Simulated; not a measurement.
Task: AlNi (CsCl type, space group No. 221) is relaxed with PBEsol (plane waves, PAW). What lattice parameters of the conventional cell result?

Result: a = 2.862 Å.

Measured, for comparison: a (Å) 2.882 [static lattice; 0 K; as given in H. Levämäki, M. P. J. Punkkinen, K. Kokko et al., Physical Review B (2014), arXiv:1402.3671] against 2.862. The calculation is for a static lattice.

Space group Pm-3m (CsCl type). The PBEsol relaxation kept the symmetry of its start; of distortions, only those at the zone centre were tested. No spin polarisation was allowed.

Potentials: the later of the program's two PAW sets.
